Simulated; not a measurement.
According to plane-wave PAW PBE, NiSb in the NiAs type structure (P6_3/mmc) relaxes to a = 3.974 Å, c = 5.159 Å. Its formation energy from the elements is -0.26 eV/atom, with no fitted shifts.

Electronic character: metallic (no gap). Gap from PBE with spin–orbit coupling: none (metallic). The magnetic state found is non-magnetic (starting moments vanished).

The bulk modulus is 113 GPa. The relaxed-ion elastic constants in GPa are C11 = 172, C12 = 89.2, C13 = 77.5, C33 = 176, C44 = 59.2. The elastic constants imply a Debye temperature near 309 K. The highest mode at Γ lies at 246 cm⁻¹. Bader charges are Ni -0.22, Sb +0.22 e.

Measured, for comparison: ΔH_f (eV/atom) -0.34 [room temperature; 298 K; sources disagree; as given in Yubo Zhang, Daniil A. Kitchaev, Julia Yang et al., npj Computational Materials (2018), doi:10.1038/s41524-018-0065-z] against -0.26. The calculation is for a static lattice.

The cell was relaxed with PBE under the symmetry of its start; of distortions, only those at the zone centre were tested. The workflow began spin-polarised and lost its moments. As this level gives no gap, shear constants depend on the k-mesh and smearing (Fermi–Dirac, 0.1 eV here). As this level gives no gap, phonon frequencies hold no LO–TO term and depend on the k-mesh and smearing (Fermi–Dirac, 0.1 eV here). On the denser mesh and wider smearing of the elastic run this cell carries a stress of 0.3 GPa. The references are the lowest solids computed at this level, not always the standard phases. Scalar-relativistic: spin–orbit coupling is off unless named, which matters more the heavier the elements.

Potentials: the later of the program's two PAW sets.
